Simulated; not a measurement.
# H₂Cl (doublet): correlated methods under varied settings at distance H1–H2 along a hydrogen transfer = 0.693 Å

What do other methods and options give for H₂Cl (doublet) at this geometry, and how long do they take?

The runs use an electronic-structure code, Gaussian basis; the settings change from run to run.

7 further runs of the same task are left out: 7 that didn't finish.

### 1 The geometry

The geometry derives from fragments relaxed apart (PBE0/def2-TZVP) and kept rigid, so it is no stationary point. A hydrogen atom is moved between rigid fragments.

3 atoms, charge 0, spin multiplicity 2.

Atoms are counted from 1 here; the program's logs count them from 0.

Bond lengths: H1–H2 0.693 Å.

### 2 HF/aug-cc-pVDZ

Input file in.yaml:

```yaml
crystal:
  periodic: [false, false, false]
  atoms:
    - {symbol: H, position_ang: [0.000000, 0.000000, -1.034667]}
    - {symbol: H, position_ang: [0.000000, 0.000000, -0.341667]}
    - {symbol: Cl, position_ang: [0.000000, 0.000000, 1.376333]}
basis:
  gaussian: {orbitals: aug-cc-pVDZ, point_charges: [{charge: 1.00, position_ang: [3.869, -0.984, 0.844]}]}
magnetization: {spin_polarized: true, initial_magnetization: 1}
hamiltonian: {xc: hf}
output: {orbitals: {seedname: orbitals}}
```

Started as:

```bash
dft run in.yaml --threads 1 --pin off --events-out ev --progress --plain --max-ram 2393MiB
```

What it wrote:

```text
Functional definition: HF
  name "HF"
  cite "Fock, Z. Phys. 61, 126 (1930) doi:10.1007/BF01340294"
  parent pbe
  exchange = exact_x
  correlation = 0
432 factors; integrals over basis functions are off by at most 8.0e-4 eV
mean field evaluation 1: about -12532.2750 eV, gradient 7.3e0 eV
mean field evaluation 2: about -12532.2751 eV, gradient 7.3e0 eV
mean field evaluation 4: about -12532.9806 eV, gradient 1.1e0 eV
mean field evaluation 8: about -12533.0066 eV, gradient 1.6e-3 eV
mean field evaluation 16: about -12532.7019 eV, gradient 8.5e-1 eV
mean field evaluation 32: about -12532.9494 eV, gradient 6.1e-1 eV
mean field evaluation 64: about -12532.2062 eV, gradient 3.9e-1 eV
mean field -12533.00661731 eV, -460.5794980093 hartree, gradient 7.1e-6 eV, S^2 0.766409; 2 other end points of the search recorded, 0 dependent functions left out
reference -12533.00661731 eV, -460.5794980093 hartree; 10, 9 occupied and 35, 36 virtual orbitals, 432 factors
Total energy: -12533.00661731 eV, -460.5794980093 hartree
```

It took 0.57 s on 1 thread of Intel Xeon Platinum 8375C at 2.90GHz, shared host.

From the report: ⟨S²⟩ of the determinant 0.766 (pure doublet: 0.75).

### 3 MP2 on UHF/6-31++G**

Input file in.yaml:

```yaml
crystal:
  periodic: [false, false, false]
  atoms:
    - {symbol: H, position_ang: [0.000000, 0.000000, -1.034667]}
    - {symbol: H, position_ang: [0.000000, 0.000000, -0.341667]}
    - {symbol: Cl, position_ang: [0.000000, 0.000000, 1.376333]}
basis:
  gaussian: {orbitals: "6-31++G**"}
magnetization: {spin_polarized: true, initial_magnetization: 1}
correlation: {method: mp2, electrons: outside_noble_gas}
accuracy: high
```

The command is unchanged.

What it wrote, shortened:

```text
Functional definition: HF
  name "HF"
  cite "Fock, Z. Phys. 61, 126 (1930) doi:10.1007/BF01340294"
  parent pbe
[...]
568 factors; integrals over basis functions are off by at most 3.9e-9 eV
[...]
mean field -12532.29429519 eV, -460.5533206541 hartree, gradient 8.3e-9 eV, S^2 0.764656; 9 other end points of the search recorded, 0 dependent functions left out
5 core orbitals not correlated: weight in the atoms' cores, before any rotation towards them, 1.000 or more for the frozen orbitals, at most 0.000 for the correlated occupied ones
reference -12532.29429519 eV, -460.5533206541 hartree; 5, 4 occupied and 25, 26 virtual orbitals, 568 factors
second order -3.79262222 eV of doubles, -0.00000000 eV of singles
Total energy: -12536.08691741 eV, -460.6926969498 hartree
```

Run time: 0.63 s. Hardware: 1 thread of Intel Xeon Platinum 8375C at 2.90GHz, shared host.

From the report: ⟨S²⟩ of the determinant 0.765 (pure doublet: 0.75).

### 4 CCSD(T) on UHF/6-31++G**

in.yaml, as its differences from that of step 3:

```diff
@@ -9,3 +9,2 @@
 magnetization: {spin_polarized: true, initial_magnetization: 1}
-correlation: {method: mp2, electrons: outside_noble_gas}
-accuracy: high
+correlation: {method: ccsd_t, electrons: outside_noble_gas, diis_vectors: 4}
```

The command is unchanged.

What it wrote, shortened:

```text
Functional definition: HF
  name "HF"
  cite "Fock, Z. Phys. 61, 126 (1930) doi:10.1007/BF01340294"
  parent pbe
[...]
307 factors; integrals over basis functions are off by at most 1.4e-3 eV
[...]
mean field -12532.29425944 eV, -460.5533193402 hartree, gradient 3.6e-6 eV, S^2 0.764656; 9 other end points of the search recorded, 0 dependent functions left out
determinant -12532.29425944 eV, -460.5533193402 hartree, with singles and doubles -12536.72665800 eV, -460.7162069831 hartree
determinant -12531.55994275 eV, -460.5263336996 hartree, with singles and doubles -12535.95621008 eV, -460.6878935441 hartree
5 core orbitals not correlated: weight in the atoms' cores, before any rotation towards them, 1.000 or more for the frozen orbitals, at most 0.000 for the correlated occupied ones
reference -12532.29425944 eV, -460.5533193402 hartree; 5, 4 occupied and 25, 26 virtual orbitals, 307 factors
second order -3.79258541 eV of doubles, -0.00000000 eV of singles
cycle   1  -4.41528895 eV  change   -1.1e-1 eV  update   1.5e-2
[...]
cycle   8  -4.42542947 eV  change    3.8e-7 eV  update   1.0e-5
perturbative correction -0.06239121 eV, -0.0022928347 hartree
Total energy: -12536.78208012 eV, -460.7182437083 hartree
```

It took 1.2 s on 1 thread of Intel Xeon Platinum 8375C at 2.90GHz, shared host.

From the report: ⟨S²⟩ of the determinant 0.765 (pure doublet: 0.75); correlation -4.4878 eV; T1 0.010; largest double amplitude 0.05.

### 5 CCSDT(Q)/B on ROHF/def2-mTZVP

Input file in.yaml:

```yaml
crystal:
  periodic: [false, false, false]
  atoms:
    - {symbol: H, position_ang: [0.000000, 0.000000, -1.034667]}
    - {symbol: H, position_ang: [0.000000, 0.000000, -0.341667]}
    - {symbol: Cl, position_ang: [0.000000, 0.000000, 1.376333]}
basis:
  gaussian: {orbitals: def2-mTZVP}
magnetization: {spin_polarized: false, initial_magnetization: 1}
correlation: {method: ccsdt_q_b, electrons: valence}
accuracy: high
```

Same command.

What it wrote, shortened:

```text
Functional definition: HF
  name "HF"
  cite "Fock, Z. Phys. 61, 126 (1930) doi:10.1007/BF01340294"
  parent pbe
[...]
423 factors; integrals over basis functions are off by at most 3.6e-9 eV
[...]
mean field -12532.73900868 eV, -460.5696635733 hartree, gradient 8.0e-8 eV, S^2 0.750000; 9 other end points of the search recorded, 0 dependent functions left out
[...]
determinant -12532.73900868 eV, -460.5696635733 hartree, with singles and doubles -12537.28656488 eV, -460.7367831813 hartree
determinant -12532.03591477 eV, -460.5438253489 hartree, with singles and doubles -12536.44016065 eV, -460.7056783996 hartree
5 core orbitals not correlated: weight in the atoms' cores, before any rotation towards them, 1.000 or more for the frozen orbitals, at most 0.000 for the correlated occupied ones
reference -12532.73900868 eV, -460.5696635733 hartree; 5, 4 occupied and 18, 19 virtual orbitals, 423 factors
second order -3.85136770 eV of doubles, -0.09227492 eV of singles
cycle   1  -4.39369986 eV  change   -4.5e-1 eV  update   4.8e-2
[...]
cycle  20  -4.61232425 eV  change  -1.0e-10 eV  update  4.9e-10
perturbative correction -0.00546322 eV, -0.0002007697 hartree
Total energy: -12537.35679615 eV, -460.7393641328 hartree
```

It took 6 s on 1 thread of Intel Xeon Platinum 8375C at 2.90GHz, shared host.

From the report: correlation -4.6178 eV; T1 0.020; largest double amplitude 0.06.

### 6 The runs in one table

```
                                 level         correlated  functions  energy (eV)    time
HF/aug-cc-pVDZ (beside a point charge)                            45  -12533.0066  0.57 s
                  MP2 on UHF/6-31++G**  outside noble gas         35  -12536.0869  0.63 s
              CCSD(T) on UHF/6-31++G**  outside noble gas         35  -12536.7821   1.2 s
         CCSDT(Q)/B on ROHF/def2-mTZVP            valence         28  -12537.3568     6 s
```

### 7 What came out

| quantity | value |
| --- | --- |
| runs | 4 |
| quickest | HF/aug-cc-pVDZ (beside a point charge), 0.57 s |
| slowest | CCSDT(Q)/B on ROHF/def2-mTZVP, 6 s |

What this shows: Total energies in different bases, with other cores or another treatment of relativity can't be set against each other. CCSDT(Q)/B on ROHF/def2-mTZVP took 11 times as long as HF/aug-cc-pVDZ (beside a point charge); the jobs differ in more than the method.
